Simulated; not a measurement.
Relaxed-ion elastic tensor of CdO (rock salt, Fm-3m) in GPa (Voigt order), plane-wave PAW LDA; density 8.57 g/cm³, 12.44 Å³ per atom.

```
 239   124   124   0.0   0.0   0.0
 124   239   124   0.0   0.0   0.0
 124   124   239   0.0   0.0   0.0
 0.0   0.0   0.0  48.3   0.0   0.0
 0.0   0.0   0.0   0.0  48.3   0.0
 0.0   0.0   0.0   0.0   0.0  48.3
```

Task: Is the crystal mechanically stable?

Result: Yes: the smallest eigenvalue of C is 48.3 GPa.

Task: Work out the Voigt, Reuss and Hill averages.

Result: K_V = 163, K_R = 163, K_H = 163; G_V = 52.0, G_R = 51.6, G_H = 51.8 GPa.

Task: Give Young's modulus, Poisson's ratio, Pugh's ratio and the universal anisotropy index.

Result: E = 9KG/(3K + G) = 140 GPa; ν = 0.36; K/G = 3.14 (ductile by the Pugh limit of 1.75); A_U = 5G_V/G_R + K_V/K_R − 6 = 0.04.

Task: Estimate the sound speeds and the Debye temperature.

Result: v_l = √((K + 4G/3)/ρ) = 5200 m/s, v_t = √(G/ρ) = 2460 m/s, mean 2770 m/s; Θ = (h/k)(3n/4πV)^(1/3) v_m = 355 K.

Task: Give the Zener ratio and Young's modulus along [100], [110] and [111].

Result: A = 2C44/(C11 − C12) = 0.84; 1/E = S11 − 2(S11 − S12 − S44/2)Γ with Γ = 0, 1/4, 1/3 gives 154, 137, 132 GPa.

Task: Solve the Christoffel equation for the three sound speeds along [100], [110], [111].

Result: Eigenvalues of C_ijkl n_j n_l equal ρv². In km/s, slowest first: [100] 2.37, 2.37, 5.28; [110] 2.37, 2.59, 5.18; [111] 2.52, 2.52, 5.15.

The LDA relaxation kept the symmetry of its start; of distortions, only those at the zone centre were tested. The volume moved by 15 % from the start of the relaxation. The measured gap is 0.84 eV (lower of two indirect gaps; 0 K or low temperature; 100 K; as given in E. Menéndez-Proupin, G. Gutiérrez, E. Palmero et al., Physical Review B (2004), arXiv:cond-mat/0405700), which this level misses. As this level gives no gap, shear constants depend on the k-mesh and smearing (Fermi–Dirac, 0.1 eV here).

Potentials: the later of the program's two PAW sets.
